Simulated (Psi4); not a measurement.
# C4H6 (Bicyclo[1.1.0]butane) at PBE0/cc-pVDZ

Aim: the vertical ionisation energy of C4H6 (Bicyclo[1.1.0]butane) at PBE0/cc-pVDZ, from 2 runs. Input form: a QCSchema input.

The calculation is run with Psi4 1.11.

1 further run of the same task is left out (set aside as unsound or not needed).

**Experimental background.**

NIST CCCBDB quotes, for the gas: dipole moment 0.68 D.

How close the calculation comes is told below.

## Step 1: The molecule

C4H6 has 10 atoms, charge 0, and is taken as a singlet. SMILES: `C1C2CC12`. The coordinates come from a PBE0-D4/def2-TZVP relaxation.

Bond lengths: C1–C2 1.489 Å, C2–C3 1.489 Å, C1–C4 1.489 Å, C2–C4 1.478 Å, C3–C4 1.489 Å, C1–H5 1.086 Å, C1–H6 1.091 Å, C2–H7 1.078 Å, C3–H8 1.091 Å, C3–H9 1.086 Å, C4–H10 1.078 Å. Some angles: C1–C2–C3 98.3°, C1–C2–C4 60.3°, C3–C2–C4 60.3°, C2–C1–C4 59.5°, C2–C3–C4 59.5°, C1–C4–C2 60.3°, C1–C4–C3 98.3°, C2–C4–C3 60.3°, C1–C2–H7 130.1°, C3–C2–H7 130.1°.

## Step 2: The energy at PBE0/cc-pVDZ

The input, job.json:

```json
{
  "schema_name": "qcschema_input",
  "schema_version": 1,
  "molecule": {
    "schema_name": "qcschema_molecule",
    "schema_version": 2,
    "symbols": ["C", "C", "C", "C", "H", "H", "H", "H", "H", "H"],
    "geometry": [-0.94554336, 1.75033993, -0.95669275, -0.90721972, -1.04609569, -0.64211004, 0.44280063, -1.16091545, 1.82460616, 1.44051933, 0.42093649, -0.27845114, -1.09819544, 2.46921064, -2.87295063, -1.88794978, 2.9055673, 0.46700802, -1.32430117, -2.52338909, -1.98024401, -0.39062529, -0.23417486, 3.46660809, 1.45881188, -2.89273606, 2.24962447, 3.21170293, 0.31123789, -1.27739817],
    "molecular_charge": 0,
    "molecular_multiplicity": 1,
    "fix_symmetry": "c1",
    "fix_com": true,
    "fix_orientation": true
  },
  "driver": "energy",
  "model": {
    "method": "pbe0",
    "basis": "cc-pVDZ"
  },
  "keywords": {
    "puream": true,
    "e_convergence": 1e-09,
    "d_convergence": 1e-08,
    "scf_type": "pk",
    "dft_radial_points": 99,
    "dft_spherical_points": 590,
    "scf_properties": ["MAYER_INDICES", "LOWDIN_CHARGES", "QUADRUPOLE"]
  }
}
```

Started as:

```bash
psi4 --qcschema job.json -n 1 --memory 2200MB
```

stdout:

```text
[...]
  Running in c1 symmetry.
[...]
  Nuclear repulsion =  116.967317420389790
[...]
  Multiplicity = 1
[...]
  Nalpha       = 15
  Nbeta        = 15
[...]
    Number of basis functions: 86
[...]
   @RKS iter   1:  -155.47879098594609    2.37313e-01   8.32917e-03 DIIS/ADIIS
[...]
   @RKS iter  10:  -155.77077107745143   -1.25056e-12   6.42380e-09 DIIS
[...]
    Orbital Energies [Eh]
    ---------------------
    Doubly Occupied:
       1A    -10.244053     2A    -10.243651     3A    -10.242949
       4A    -10.242852     5A     -0.954528     6A     -0.707512
       7A     -0.591177     8A     -0.589707     9A     -0.531393
      10A     -0.443690    11A     -0.434105    12A     -0.375189
      13A     -0.333996    14A     -0.323276    15A     -0.254393
[...]
  @RKS Final Energy:  -155.77077107745143
   => Energetics <=
    Nuclear Repulsion Energy =            116.9673174203897901
    One-Electron Energy =                -439.5432355334535259
    Two-Electron Energy =                 184.8682582218476114
    DFT Exchange-Correlation Energy =     -18.0631111862353215
    Empirical Dispersion Energy =           0.0000000000000000
    VV10 Nonlocal Energy =                  0.0000000000000000
    Total Energy =                       -155.7707710774514283
[...]
 Multipole Moments:
 ------------------------------------------------------------------------------------
     Multipole            Electronic (a.u.)      Nuclear  (a.u.)        Total (a.u.)
 ------------------------------------------------------------------------------------
 L = 1.  Multiply by 2.5417464519 to convert [e a0] to [Debye]
 Dipole X            :         -0.0262438            0.1527844            0.1265406
 Dipole Y            :          0.0302964           -0.1786925           -0.1483961
 Dipole Z            :          0.0447437           -0.2632388           -0.2184951
 Magnitude           :                                                    0.2928721
 L = 2.  Multiply by 1.3450342976 to convert [e a0^2] to [Debye ang]
 Quadrupole XX       :        -62.1600830           43.0495263          -19.1105567
 Quadrupole XY       :         10.8470591          -11.6664170           -0.8193578
[...]
```

The result, in JSON:

```text
{
 "driver": "energy",
 "model": {
  "method": "pbe0",
  "basis": "cc-pVDZ"
 },
 "success": true,
 "return_result": -155.77077107745143,
 "properties": {
  "calcinfo_nbasis": 86,
  "calcinfo_nmo": 86,
  "calcinfo_nalpha": 15,
  "calcinfo_nbeta": 15,
  "calcinfo_natom": 10,
  "nuclear_repulsion_energy": 116.96731742038979,
  "return_energy": -155.77077107745143,
  "scf_one_electron_energy": -439.5432355334535,
  "scf_two_electron_energy": 184.8682582218476,
  "scf_xc_energy": -18.06311118623532,
  "scf_dipole_moment": [0.12654058204360918, -0.1483961046116299, -0.21849513047690072],
  "scf_total_energy": -155.77077107745143,
  "scf_iterations": 10
 }
}
```

Run time: 25 s. Hardware: 1 thread of Intel Xeon Platinum 8375C at 2.90GHz (Ice Lake), shared host; peak memory 1 GiB.

## Step 3: The doublet cation

The input, input.json:

```json
{
 "schema_name": "qcschema_input",
 "schema_version": 1,
 "molecule": {
  "schema_name": "qcschema_molecule",
  "schema_version": 2,
  "symbols": ["C", "C", "C", "C", "H", "H", "H", "H", "H", "H"],
  "geometry": [-0.94554336, 1.75033993, -0.95669275, -0.90721972, -1.04609569, -0.64211004, 0.44280063, -1.16091545, 1.82460616, 1.44051933, 0.42093649, -0.27845114, -1.09819544, 2.46921064, -2.87295063, -1.88794978, 2.9055673, 0.46700802, -1.32430117, -2.52338909, -1.98024401, -0.39062529, -0.23417486, 3.46660809, 1.45881188, -2.89273606, 2.24962447, 3.21170293, 0.31123789, -1.27739817],
  "molecular_charge": 1,
  "molecular_multiplicity": 2,
  "fix_symmetry": "c1"
 },
 "driver": "energy",
 "model": {
  "method": "pbe0",
  "basis": "cc-pVDZ"
 },
 "keywords": {
  "reference": "uks",
  "puream": true,
  "e_convergence": 1e-09,
  "d_convergence": 1e-08,
  "scf_type": "pk",
  "dft_radial_points": 99,
  "dft_spherical_points": 590,
  "maxiter": 100,
  "scf_properties": ["QUADRUPOLE", "MULLIKEN_CHARGES", "MAYER_INDICES"]
 }
}
```

Started as:

```bash
psi4 --qcschema input.json -n 1 --memory 2200MB
```

stdout, cut to the lines that bear on the results:

```text
[...]
  Running in c1 symmetry.
[...]
  Nuclear repulsion =  116.967317420389804
[...]
  Multiplicity = 2
[...]
  Nalpha       = 15
  Nbeta        = 14
[...]
    Number of basis functions: 86
[...]
   @UKS iter   1:  -155.29813507927940    4.17969e-01   5.72015e-03 ADIIS/DIIS
[...]
   @UKS iter  13:  -155.43201243158109   -1.62004e-12   2.98244e-09 DIIS
[...]
   @S^2 Observed:                7.592595441E-01
[...]
  @UKS Final Energy:  -155.43201243158109
   => Energetics <=
    Nuclear Repulsion Energy =            116.9673174203898043
    One-Electron Energy =                -431.5071872738007528
    Two-Electron Energy =                 176.9257223786242434
    DFT Exchange-Correlation Energy =     -17.8178649567943772
    Empirical Dispersion Energy =           0.0000000000000000
    VV10 Nonlocal Energy =                  0.0000000000000000
    Total Energy =                       -155.4320124315810858
[...]
 Multipole Moments:
 ------------------------------------------------------------------------------------
     Multipole            Electronic (a.u.)      Nuclear  (a.u.)        Total (a.u.)
 ------------------------------------------------------------------------------------
 L = 1.  Multiply by 2.5417464519 to convert [e a0] to [Debye]
 Dipole X            :          0.1120311           -0.0336571            0.0783739
 Dipole Y            :         -0.1312088            0.0393520           -0.0918568
 Dipole Z            :         -0.1932542            0.0579894           -0.1352648
 Magnitude           :                                                    0.1813194
 L = 2.  Multiply by 1.3450342976 to convert [e a0^2] to [Debye ang]
 Quadrupole XX       :        -57.2621447           43.0487860          -14.2133588
 Quadrupole XY       :         10.4752711          -11.6655511           -1.1902800
[...]
  Mulliken Charges: (a.u.)
   Center  Symbol    Alpha    Beta     Spin     Total
[...]
```

The result, in JSON:

```text
{
 "driver": "energy",
 "model": {
  "method": "pbe0",
  "basis": "cc-pVDZ"
 },
 "success": true,
 "return_result": -155.4320124315811,
 "properties": {
  "calcinfo_nbasis": 86,
  "calcinfo_nmo": 86,
  "calcinfo_nalpha": 15,
  "calcinfo_nbeta": 14,
  "calcinfo_natom": 10,
  "nuclear_repulsion_energy": 116.9673174203898,
  "return_energy": -155.4320124315811,
  "scf_one_electron_energy": -431.50718727380075,
  "scf_two_electron_energy": 176.92572237862424,
  "scf_xc_energy": -17.817864956794377,
  "scf_dipole_moment": [0.07837393245452481, -0.09185684627286622, -0.1352648167787046],
  "scf_total_energy": -155.4320124315811,
  "scf_iterations": 13
 }
}
```

Run time: 43 s. Hardware: 1 thread of Intel Xeon Platinum 8375C at 2.90GHz (Ice Lake), shared host; peak memory 1 GiB.

## Step 4: Results

At PBE0/cc-pVDZ:

| quantity | value |
| --- | --- |
| singlet C4H6: total energy | -155.77077 Eh |
| singlet C4H6: dipole moment | 0.74 D |
| singlet C4H6: HOMO energy | -6.92 eV |
| singlet C4H6: LUMO energy | 2.25 eV |
| singlet C4H6: HOMO–LUMO gap | 9.17 eV |
| doublet cation: total energy | -155.43201 Eh |
| doublet cation: HOMO energy (highest over α and β) | -15.13 eV |
| doublet cation: LUMO energy (lowest over α and β) | -11.49 eV |
| doublet cation: ⟨S²⟩ | 0.759 |
| vertical ionisation energy (to the doublet cation) | 9.218 eV |

**Reading.** The vertical ionisation energy comes to 9.22 eV (889 kJ/mol). −ε(HOMO) before ionisation, 6.92 eV, is 2.30 eV below this ionisation energy. At PBE0/cc-pVDZ: The measured dipole moment is 0.68 D (NIST CCCBDB); the computed value is 0.06 D (9 %) too high. Mulliken charges (doublet cation) run from +0.01 on C4 to +0.17 on H6; they depend strongly on the basis.
